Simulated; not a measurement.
Al: computed property card

Al (fcc (Cu type), space group No. 225), a = b = c = 4.0401 Å, α = β = γ = 90.00°; the cell used has 1 atom.

Space group Fm-3m (No. 225), fcc (Cu type); conventional cell a = 4.040 Å, b = 4.040 Å, c = 4.040 Å, α = 90.00°, β = 90.00°, γ = 90.00°.

Method: plane-wave PAW PBE. The cell and atoms are relaxed at this level. Other levels are named where they apply.

Cell and energy:

- Volume per atom = 16.49 Å³
- Density = 2.72 g/cm³

Electronic structure:

Electronic character: metallic (no gap)
Density of states at the Fermi level: 0.38 states/eV per atom (mean over ±0.08 eV)

Mechanics:

* **Bulk modulus (Birch–Murnaghan fit)**: 77.8 GPa
* **Pressure derivative B′**: 4.7
* **Elastic constants (relaxed ions, GPa)**: C11 = 114, C12 = 59.9, C44 = 37.2
* **Mechanical stability**: stable (all eigenvalues of C positive)
* **Hill bulk and shear moduli**: 78.0 and 32.7 GPa
* **Young's modulus**: 86.2 GPa
* **Poisson's ratio**: 0.32
* **Debye temperature from the elastic constants**: 454 K

Measured values beside these (the calculation is for a static lattice, so differences also hold thermal and zero-point effects unless the basis says static lattice):

| quantity | measured | PBE | basis and source |
|---|---|---|---|
| a (Å) | 4.018 | 4.040 | static lattice; 0 K; static lattice: zero-point anharmonic expansion removed; as given in Daniel Mejia-Rodriguez, S. B. Trickey, Physical review. B. (2018), arXiv:1807.09216 |
| B₀ (GPa) | 80.8 | 77.8 | static lattice; 0 K; corrected for temperature and zero-point phonon effects; as given in H. Levämäki, M. P. J. Punkkinen, K. Kokko et al., Physical Review B (2014), arXiv:1402.3671 |
| C11 (GPa) | 114 | 114 | 0 K or low temperature; 0 K; low-temperature values given for 0 K; zero-point effects included; as given in Changle Li, Song Lu, Levente Vitos, Scripta Materialia (2021), arXiv:2102.01972 |
| C12 (GPa) | 61.9 | 59.9 | 0 K or low temperature; 0 K; low-temperature values given for 0 K; zero-point effects included; as given in Changle Li, Song Lu, Levente Vitos, Scripta Materialia (2021), arXiv:2102.01972 |
| C44 (GPa) | 31.6 | 37.2 | 0 K or low temperature; 0 K; low-temperature values given for 0 K; zero-point effects included; as given in Changle Li, Song Lu, Levente Vitos, Scripta Materialia (2021), arXiv:2102.01972 |

The PBE relaxation kept the symmetry of its start. The volume moved by -40 % from the start of the relaxation. As this level gives no gap, shear constants depend on the k-mesh and smearing (Fermi–Dirac, 0.1 eV here).

Potentials: the later of the program's two PAW sets.
